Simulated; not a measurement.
# CH₃+ (triplet): correlated methods under varied settings at distance C1–H2 = 2.600 Å

What do other methods and options give for CH₃+ (triplet) at this geometry, and how long do they take?

Computed with an electronic-structure code, Gaussian basis. Level: the settings change from run to run.

23 further runs of the same task are left out: 1 for a mislabelled method, 15 that didn't finish, 7 set aside as unsound or not needed.

## 1. The geometry

The geometry derives from a PBE0/def2-TZVP stationary point (not a proven minimum). One bond is set to the value named and the two fragments are kept rigid.

4 atoms, charge 1, spin multiplicity 3.

Atoms are counted from 1 here; the program's logs count them from 0.

Bond lengths: C1–H3 1.083 Å, C1–H4 1.170 Å. Angles: H3–C1–H4 144.3°.

## 2. CASSCF(6,6)/cc-pVDZ

File in.yaml:

```yaml
crystal:
  periodic: [false, false, false]
  atoms:
    - {symbol: C, position_ang: [0.000000, -0.055973, 0.132589]}
    - {symbol: H, position_ang: [0.000000, 1.462390, -1.977997]}
    - {symbol: H, position_ang: [0.000000, -0.055973, 1.215501]}
    - {symbol: H, position_ang: [0.000000, -0.739432, -0.817446]}
basis:
  gaussian: {orbitals: cc-pVDZ}
total_charge: 1
magnetization: {spin_polarized: false, initial_magnetization: 2}
correlation: {active_space: {window: {electrons: 6, orbitals: 6}}}
scf: {lower_state_search: off}
```

On the command line:

```console
$ dft run in.yaml --threads 1 --pin off --events-out ev --progress --plain --max-ram 2393MiB
```

Log:

```text
Functional definition: HF
  name "HF"
  cite "Fock, Z. Phys. 61, 126 (1930) doi:10.1007/BF01340294"
  parent pbe
  exchange = exact_x
  correlation = 0
these checks for a lower state are left out or cut short: stability, starts, cluster_reference, orbital_swaps, neighbouring_geometries, increment
262 factors; integrals over basis functions are off by at most 1.4e-3 eV
mean field evaluation 1: about -1058.2887 eV, gradient 2.0e1 eV
mean field evaluation 2: about -1058.2890 eV, gradient 2.0e1 eV
mean field evaluation 4: about -1062.4154 eV, gradient 9.5e0 eV
mean field evaluation 8: about -1062.8456 eV, gradient 6.4e-2 eV
mean field -1062.84565948 eV, -39.0588575633 hartree, gradient 1.6e-6 eV, S^2 2.000000; 0 other end points of the search recorded, 0 dependent functions left out
reference -1062.84565948 eV, -39.0588575633 hartree; 5, 3 occupied and 24, 26 virtual orbitals, 262 factors
state -1063.86905994 eV, -39.0964668363 hartree
Total energy: -1063.86905994 eV, -39.0964668363 hartree
Checks for a lower state left out: stability, starts, cluster_reference, orbital_swaps, neighbouring_geometries, increment
```

It took 0.3 s on 1 thread of Arm Neoverse V1, shared host.

From the report: 400 determinants; active occupations 1.98, 1.98, 1.00, 1.00, 0.02, 0.02.

## 3. CCSD on UHF/cc-pVDZ

File in.yaml:

```yaml
crystal:
  periodic: [false, false, false]
  atoms:
    - {symbol: C, position_ang: [0.000000, -0.055973, 0.132589]}
    - {symbol: H, position_ang: [0.000000, 1.462390, -1.977997]}
    - {symbol: H, position_ang: [0.000000, -0.055973, 1.215501]}
    - {symbol: H, position_ang: [0.000000, -0.739432, -0.817446]}
basis:
  gaussian: {orbitals: cc-pVDZ, point_charges: [{charge: -0.50, position_ang: [2.771, 0.750, -0.505]}]}
total_charge: 1
magnetization: {spin_polarized: true, initial_magnetization: 2}
correlation: {method: ccsd, electrons: all, diis_vectors: 1}
```

Same command.

Log:

```text
Functional definition: HF
  name "HF"
  cite "Fock, Z. Phys. 61, 126 (1930) doi:10.1007/BF01340294"
  parent pbe
  exchange = exact_x
  correlation = 0
262 factors; integrals over basis functions are off by at most 1.5e-3 eV
mean field evaluation 1: about -1060.3119 eV, gradient 1.6e1 eV
mean field evaluation 2: about -1060.3123 eV, gradient 1.6e1 eV
mean field evaluation 4: about -1063.3165 eV, gradient 4.0e0 eV
mean field evaluation 8: about -1064.6797 eV, gradient 3.6e-1 eV
mean field evaluation 16: about -1065.3174 eV, gradient 2.3e-1 eV
mean field evaluation 32: about -1064.6739 eV, gradient 3.9e-1 eV
mean field evaluation 64: about -1064.9354 eV, gradient 5.8e0 eV
mean field evaluation 96: about -1065.3170 eV, gradient 5.9e-1 eV
mean field evaluation 128: about -1059.9297 eV, gradient 2.3e0 eV
mean field evaluation 160: about -1065.3238 eV, gradient 2.2e-1 eV
mean field -1065.32385555 eV, -39.1499295889 hartree, gradient 2.8e-6 eV, S^2 2.006389; 7 other end points of the search recorded, 0 dependent functions left out
determinant -1065.32385555 eV, -39.1499295889 hartree, with singles and doubles -1068.04529533 eV, -39.2499406564 hartree
determinant -1064.64530307 eV, -39.1249932452 hartree, with singles and doubles -1067.48185501 eV, -39.2292346066 hartree
reference -1065.32385555 eV, -39.1499295889 hartree; 5, 3 occupied and 24, 26 virtual orbitals, 262 factors
second order -2.13424852 eV of doubles, -0.00000000 eV of singles
cycle   1  -2.70882858 eV  change   -1.5e-1 eV  update   1.2e-2
cycle   2  -2.71484357 eV  change   -6.0e-3 eV  update   3.4e-3
cycle   3  -2.71725186 eV  change   -2.4e-3 eV  update   1.0e-3
cycle   4  -2.71792956 eV  change   -6.8e-4 eV  update   5.5e-4
cycle   5  -2.71815576 eV  change   -2.3e-4 eV  update   4.3e-4
cycle   6  -2.71823643 eV  change   -8.1e-5 eV  update   3.8e-4
cycle   7  -2.71828279 eV  change   -4.6e-5 eV  update   3.4e-4
cycle   8  -2.71829020 eV  change   -7.4e-6 eV  update   2.9e-4
cycle   9  -2.71825941 eV  change    3.1e-5 eV  update   2.1e-4
cycle  10  -2.71822229 eV  change    3.7e-5 eV  update   1.4e-4
cycle  11  -2.71819767 eV  change    2.5e-5 eV  update   9.6e-5
cycle  12  -2.71818860 eV  change    9.1e-6 eV  update   6.8e-5
cycle  13  -2.71818827 eV  change    3.3e-7 eV  update   5.3e-5
cycle  14  -2.71819064 eV  change   -2.4e-6 eV  update   4.7e-5
cycle  15  -2.71819298 eV  change   -2.3e-6 eV  update   4.3e-5
cycle  16  -2.71819455 eV  change   -1.6e-6 eV  update   4.1e-5
cycle  17  -2.71819474 eV  change   -1.9e-7 eV  update   3.9e-5
cycle  18  -2.71819346 eV  change    1.3e-6 eV  update   3.6e-5
cycle  19  -2.71819006 eV  change    3.4e-6 eV  update   3.2e-5
cycle  20  -2.71818585 eV  change    4.2e-6 eV  update   2.6e-5
cycle  21  -2.71818243 eV  change    3.4e-6 eV  update   2.0e-5
cycle  22  -2.71818078 eV  change    1.6e-6 eV  update   1.5e-5
cycle  23  -2.71818022 eV  change    5.6e-7 eV  update   1.2e-5
cycle  24  -2.71818035 eV  change   -1.2e-7 eV  update   9.7e-6
Total energy: -1068.04203589 eV, -39.2498208742 hartree
```

It took 0.54 s on 1 thread of Arm Neoverse V1, shared host.

From the report: ⟨S²⟩ of the determinant 2.006 (pure triplet: 2.00); correlation -2.7182 eV; T1 0.008; largest double amplitude 0.07.

## 4. CCSD(T) on ROHF/cc-pVDZ

File in.yaml:

```yaml
crystal:
  periodic: [false, false, false]
  atoms:
    - {symbol: C, position_ang: [0.000000, -0.055973, 0.132589]}
    - {symbol: H, position_ang: [0.000000, 1.462390, -1.977997]}
    - {symbol: H, position_ang: [0.000000, -0.055973, 1.215501]}
    - {symbol: H, position_ang: [0.000000, -0.739432, -0.817446]}
basis:
  gaussian: {orbitals: cc-pVDZ}
total_charge: 1
magnetization: {spin_polarized: false, initial_magnetization: 2}
correlation: {method: ccsd_t, electrons: valence}
scf: {lower_state_search: off}
```

Same command.

Log:

```text
Functional definition: HF
  name "HF"
  cite "Fock, Z. Phys. 61, 126 (1930) doi:10.1007/BF01340294"
  parent pbe
  exchange = exact_x
  correlation = 0
these checks for a lower state are left out or cut short: stability, starts, cluster_reference, orbital_swaps, neighbouring_geometries, increment
262 factors; integrals over basis functions are off by at most 1.4e-3 eV
mean field evaluation 1: about -1058.2887 eV, gradient 2.0e1 eV
mean field evaluation 2: about -1058.2890 eV, gradient 2.0e1 eV
mean field evaluation 4: about -1062.4154 eV, gradient 9.5e0 eV
mean field evaluation 8: about -1062.8456 eV, gradient 6.4e-2 eV
mean field -1062.84565948 eV, -39.0588575633 hartree, gradient 1.6e-6 eV, S^2 2.000000; 0 other end points of the search recorded, 0 dependent functions left out
1 core orbitals not correlated: weight in the atoms' cores, before any rotation towards them, 1.000 or more for the frozen orbitals, at most 0.000 for the correlated occupied ones
reference -1062.84565948 eV, -39.0588575633 hartree; 4, 2 occupied and 24, 26 virtual orbitals, 262 factors
second order -2.11038292 eV of doubles, -0.04857521 eV of singles
cycle   1  -2.58711242 eV  change   -4.3e-1 eV  update   4.1e-2
cycle   2  -2.74141500 eV  change   -1.5e-1 eV  update   1.5e-2
cycle   3  -2.74989697 eV  change   -8.5e-3 eV  update   4.4e-3
cycle   4  -2.75120650 eV  change   -1.3e-3 eV  update   1.4e-3
cycle   5  -2.75111144 eV  change    9.5e-5 eV  update   3.4e-4
cycle   6  -2.75114613 eV  change   -3.5e-5 eV  update   9.8e-5
cycle   7  -2.75118398 eV  change   -3.8e-5 eV  update   3.4e-5
cycle   8  -2.75116670 eV  change    1.7e-5 eV  update   1.3e-5
cycle   9  -2.75117285 eV  change   -6.1e-6 eV  update   4.6e-6
perturbative correction -0.03837384 eV, -0.0014102125 hartree
Total energy: -1065.63520617 eV, -39.1613715132 hartree
Checks for a lower state left out: stability, starts, cluster_reference, orbital_swaps, neighbouring_geometries, increment
```

Run time: 0.27 s. Hardware: 1 thread of Arm Neoverse V1, shared host.

From the report: correlation -2.7895 eV; T1 0.014; largest double amplitude 0.07.

## 5. CISDT/cc-pVDZ

Changes to in.yaml since step 4:

```diff
@@ -11,3 +11,3 @@
 magnetization: {spin_polarized: false, initial_magnetization: 2}
-correlation: {method: ccsd_t, electrons: valence}
-scf: {lower_state_search: off}
+correlation: {active_space: {ras: {orbitals: [2, 2, 24], electrons: 6, max_holes: 3, max_particles: 3}, fixed_orbitals: true}}
+output: {forces: true}
```

The command is unchanged.

Log:

```text
Functional definition: HF
  name "HF"
  cite "Fock, Z. Phys. 61, 126 (1930) doi:10.1007/BF01340294"
  parent pbe
  exchange = exact_x
  correlation = 0
262 factors; integrals over basis functions are off by at most 1.4e-3 eV
mean field evaluation 1: about -1058.2887 eV, gradient 2.0e1 eV
mean field evaluation 2: about -1058.2890 eV, gradient 2.0e1 eV
mean field evaluation 4: about -1062.4154 eV, gradient 9.5e0 eV
mean field evaluation 8: about -1062.8456 eV, gradient 6.4e-2 eV
mean field evaluation 16: about -1061.2743 eV, gradient 9.8e0 eV
mean field evaluation 32: about -1062.2323 eV, gradient 1.8e-4 eV
mean field evaluation 64: about -1062.2323 eV, gradient 1.8e-4 eV
mean field -1062.84565948 eV, -39.0588575633 hartree, gradient 1.6e-6 eV, S^2 2.000000; 8 other end points of the search recorded, 0 dependent functions left out
reference -1062.84565948 eV, -39.0588575633 hartree; 5, 3 occupied and 24, 26 virtual orbitals, 262 factors
state -1065.60110547 eV, -39.1601183357 hartree
the calculation of the forces begins
Total energy: -1065.60110547 eV, -39.1601183357 hartree
Atom 0 at     0.000000    -0.055973     0.132589 Å, force     0.000000    -0.946344    -2.235638 eV/Å
Atom 1 at     0.000000     1.462390    -1.977997 Å, force     0.000000     0.228432    -0.348138 eV/Å
Atom 2 at     0.000000    -0.055973     1.215501 Å, force     0.000000    -0.202523     1.051451 eV/Å
Atom 3 at     0.000000    -0.739432    -0.817446 Å, force    -0.000000     0.920435     1.532326 eV/Å
Dipole moment:    -0.000000    -0.272229     0.233583 e Å
```

It took 1.4 s on 1 thread of Arm Neoverse V1, shared host.

From the report: 180,070 determinants.

(Continued in part 2 of 2.)
